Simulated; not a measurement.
GaS in space group P6_3/mmc (No. 194; Ga on 4f, S on 4f) is relaxed with r²SCAN in a plane-wave PAW code. What lattice parameters of the conventional cell result?

a = 3.594 Å, c = 16.125 Å.

Give the free coordinates with the occupied sites.

In one choice of origin and axes:

```json
[
 {"atom": "Ga", "site": "4f", "symmetry": "3m.", "x": "0.3333", "y": "0.6667", "z": "0.1742"},
 {"atom": "S", "site": "4f", "symmetry": "3m.", "x": "0.6667", "y": "0.3333", "z": "0.1081"}
]
```

Is it a metal or does it have a gap at this level?

A gap of 2.12 eV, indirect.

Measured, for comparison: gap (eV) 2.50 [compiled measured gap; temperature not stated; as given in Manish Kothakonda, Aaron D. Kaplan, Eric B. Isaacs et al., ACS Materials Au (2022), arXiv:2208.02841] against 2.12 (no spin–orbit coupling). The calculation is for a static lattice.

Symmetry was held in the r²SCAN relaxation. A crystal of weakly bound layers computed without a dispersion correction: the cell and the soft elastic constants depend strongly on that. Scalar-relativistic: spin–orbit coupling is off unless named, which matters more the heavier the elements.

Potentials: the later of the program's two PAW sets.
